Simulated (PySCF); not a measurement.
**NS (Mononitrogen monosulfide) at U-r2SCAN/cc-pVTZ**

Aim: the vertical doublet–quartet gap of NS (Mononitrogen monosulfide) at U-r2SCAN/cc-pVTZ, from 2 runs. Input form: a Python script.

Program for the calculation: PySCF 2.14.0.

4 further runs of the same task are left out: 4 set aside as unsound or not needed.

**Measured values to compare with.**

NIST CCCBDB quotes, for the gas: dipole moment 1.81 D.

The runs below are set against these values where they give the same quantity.

**1. The molecule**

The species is NS (2 atoms), meant as a doublet with charge 0. SMILES: `[N]=S`. The coordinates come from a PBE0-D4/def2-TZVP relaxation.

Bond lengths: N1–S2 1.486 Å.

**2. The energy at U-r2SCAN/cc-pVTZ**

Input file job.py:

```python
from pyscf import gto, dft

mol = gto.Mole()
mol.atom = '''
N    0.000000   0.000000  -0.011220
S    0.000000   0.000000   1.474400
'''
mol.verbose = 4
mol.max_memory = 1860
mol.basis = 'cc-pvtz'
mol.charge = 0
mol.spin = 1
mol.build()

myscf = dft.UKS(mol, xc='r2scan')
myscf.conv_tol = 1e-10
myscf.grids.level = 5
myscf.kernel()
if not myscf.converged:
    myscf = myscf.newton().run(myscf.mo_coeff, myscf.mo_occ)

energy = myscf.e_tot
print('E = %.10f Eh' % energy)
```

Started as:

```console
$ OMP_NUM_THREADS=1 python job.py
```

Output:

```text
PySCF version 2.14.0

[INPUT] num. atoms = 2
[INPUT] num. electrons = 23
[INPUT] charge = 0
[INPUT] spin (= nelec alpha-beta = 2S) = 1
[INPUT] symmetry False subgroup None
[INPUT] Mole.unit = angstrom
[INPUT] Symbol           X                Y                Z      unit          X                Y                Z       unit  Magmom
[INPUT]  1 N      0.000000000000   0.000000000000  -0.011220000000 AA    0.000000000000   0.000000000000  -0.021202727118 Bohr   0.0
[INPUT]  2 S      0.000000000000   0.000000000000   1.474400000000 AA    0.000000000000   0.000000000000   2.786212198059 Bohr   0.0

nuclear repulsion = 39.8943522724788
number of shells = 18
number of NR pGTOs = 101
number of NR cGTOs = 64
basis = cc-pvtz
ecp = {}

[... 35 lines left out ...]
[... the frontier-level lines of each cycle are left out ...]
[... 3 lines left out ...]
[... 46 lines left out ...]
converged SCF energy = -452.843912095139  <S^2> = 0.75671181  2S+1 = 2.0067006
E = -452.8439120951 Eh
```

Run time: 16 s. Hardware: 1 thread of Arm Neoverse V1, shared host; peak memory 0.34 GiB.

**3. The quartet**

Input file run.py:

```python
from pyscf import gto, dft

system = gto.Mole()
system.atom = '''
N      0.000000     0.000000    -0.011220
S      0.000000     0.000000     1.474400
'''
system.max_memory = 1860
system.basis = 'cc-pvtz'
system.verbose = 4
system.spin = 3
system.charge = 0
system.build()

myscf = dft.UKS(system, xc='r2scan')
myscf.conv_tol = 1e-10
myscf.grids.level = 5
myscf.kernel()
if not myscf.converged:
    myscf = myscf.newton().run(myscf.mo_coeff, myscf.mo_occ)

e_final = myscf.e_tot
print('E(%s) = %.9f' % ('R2SCAN', e_final))
```

Started as:

```console
$ OMP_NUM_THREADS=1 python run.py
```

Output:

```text
PySCF version 2.14.0

[INPUT] num. atoms = 2
[INPUT] num. electrons = 23
[INPUT] charge = 0
[INPUT] spin (= nelec alpha-beta = 2S) = 3
[INPUT] symmetry False subgroup None
[INPUT] Mole.unit = angstrom
[INPUT] Symbol           X                Y                Z      unit          X                Y                Z       unit  Magmom
[INPUT]  1 N      0.000000000000   0.000000000000  -0.011220000000 AA    0.000000000000   0.000000000000  -0.021202727118 Bohr   0.0
[INPUT]  2 S      0.000000000000   0.000000000000   1.474400000000 AA    0.000000000000   0.000000000000   2.786212198059 Bohr   0.0

nuclear repulsion = 39.8943522724788
number of shells = 18
number of NR pGTOs = 101
number of NR cGTOs = 64
basis = cc-pvtz
ecp = {}

[... 37 lines left out ...]
[... the frontier-level lines of each cycle are left out ...]
[... 5 lines left out ...]
[... 5 lines left out ...]
[... 5 lines left out ...]
[... 5 lines left out ...]
[... 5 lines left out ...]
[... 5 lines left out ...]

cycle= 7 E= -452.716197750774  delta_E= -2.3e-06  |g|= 0.000354  |ddm|= 0.0023


cycle= 8 E= -452.716197887314  delta_E= -1.37e-07  |g|= 0.000195  |ddm|= 0.00058


cycle= 9 E= -452.716197915849  delta_E= -2.85e-08  |g|= 3.4e-05  |ddm|= 0.000226


cycle= 10 E= -452.716197916819  delta_E= -9.7e-10  |g|= 5.4e-06  |ddm|= 4.53e-05


cycle= 11 E= -452.71619791684  delta_E= -2.14e-11  |g|= 1.75e-06  |ddm|= 6.77e-06


Extra cycle  E= -452.716197916831  delta_E= 8.64e-12  |g|= 4.51e-06  |ddm|= 3.48e-06
converged SCF energy = -452.716197916831  <S^2> = 3.7689231  2S+1 = 4.0094504
E(R2SCAN) = -452.716197917
```

Run time: 16 s. Hardware: 1 thread of Arm Neoverse V1, shared host; peak memory 0.35 GiB.

**4. Summary of results**

At U-r2SCAN/cc-pVTZ:

| quantity | value |
| --- | --- |
| doublet: total energy | -452.84391 Eh |
| doublet: dipole moment | 1.76 D |
| doublet: HOMO energy (highest over α and β) | -5.14 eV |
| doublet: LUMO energy (lowest over α and β) | -4.50 eV |
| doublet: ⟨S²⟩ | 0.757 |
| quartet: total energy | -452.71620 Eh |
| quartet: dipole moment | 0.20 D |
| quartet: HOMO energy (highest over α and β) | -5.59 eV |
| quartet: ⟨S²⟩ | 3.769 |
| vertical energy of the quartet above the doublet | 3.475 eV |

**Reading.** At this shape the quartet lies 3.48 eV (335 kJ/mol) above the doublet. Experiment gives 1.81 D for the dipole moment (NIST CCCBDB), so the computed value is 0.05 D (2.6 %) too low.
